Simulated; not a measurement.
HfB2 in space group P6/mmm (No. 191; Hf on 1a, B on 2d), plane-wave PAW LDA, all energies at zero smearing, with the estimated change up to a 700 eV cutoff added, with one set of potentials and settings (totals compare only within such a set). Cell of 3 atoms (1 Hf, 2 B): -15779.701 eV.

```
element                reference phase  E (eV/atom)
-------  -----------------------------  -----------
Hf       P6_3/mmc, 2 atoms in the cell  -15476.8591
B           R-3m, 12 atoms in the cell    -149.7758
```

Formation energy per atom, worked out: (-15779.701 − 1×(-15476.8591) − 2×(-149.7758))/3 = -1.097 eV/atom (-106 kJ per mol of atoms), at 0 K, without zero-point energy or fitted corrections.

Measured, for comparison: ΔH_f (eV/atom) -1.14 [room temperature; 298 K; as given in Amanda Wang, Ryan Kingsbury, Matthew McDermott et al., Scientific Reports (2021), doi:10.1038/s41598-021-94550-5] against -1.10. The calculation is for a static lattice.

Symmetry was held in the LDA relaxation; of distortions, only those at the zone centre were tested. No spin polarisation was allowed. The references are the lowest solids computed at this level, not always the standard phases. Spin–orbit coupling is left out wherever it is not named.

Potentials: the later of the program's two PAW sets.
